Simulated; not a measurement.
SnO:
```yaml
crystal:
  lattice:
    - [3.83822, 0.00000, 0.00000]
    - [0.00000, 3.83822, 0.00000]
    - [0.00000, 0.00000, 4.76177]
  atoms:
    - { symbol: Sn, position: [0.00000, 0.50000, 0.24314] }
    - { symbol: Sn, position: [0.50000, 0.00000, 0.75686] }
    - { symbol: O, position: [0.50000, 0.50000, 0.00000] }
    - { symbol: O, position: [0.00000, 0.00000, 0.00000] }
```

Relaxed with PBE+D3(BJ). Special points in fractions of this cell's reciprocal vectors: Γ (0.000, 0.000, 0.000); X (0.000, 0.500, 0.000); M (0.500, 0.500, 0.000); Z (0.000, 0.000, 0.500); R (0.000, 0.500, 0.500); A (0.500, 0.500, 0.500).

Question: List the band energies nearest the Fermi level at these points for PBE+D3(BJ) in a plane-wave PAW code.

Answer: In eV from the Fermi level; about four levels below and three above (degenerate sets whole), none deeper than 8.9 eV; points with the same levels are listed once.

```json
[
 {"k": "Γ", "below": "-3.39 -3.10 -3.10 -0.06", "above": "2.13 4.47 4.47"},
 {"k": "X", "below": "-4.74 -4.74 -2.73 -2.73", "above": "3.24 3.24 5.74 5.74"},
 {"k": "M", "below": "-1.93 -1.93 -0.05 -0.05", "above": "4.51 4.51 7.38 7.38"},
 {"k": "Z", "below": "-3.12 -3.12 -3.07 -2.14", "above": "1.70 2.77 2.77"},
 {"k": "R", "below": "-4.69 -4.69 -1.74 -1.74", "above": "2.65 2.65 5.22 5.22"},
 {"k": "A", "below": "-2.80 -2.80 -2.45 -2.45", "above": "2.28 2.28 4.17 4.17"}
]
```

Space group P4/nmm. The PBE+D3(BJ) relaxation kept the symmetry of its start. The measured gap is 0.70 eV (temperature not stated; as given in David Waroquiers, Aurélien Lherbier, Anna Miglio et al., Physical Review B (2013), arXiv:1302.6756), which this level misses. The Fermi level of a semimetal is unsure by some 0.05 eV on such meshes. Spin–orbit coupling is left out wherever it is not named.

Potentials: the later of the program's two PAW sets.
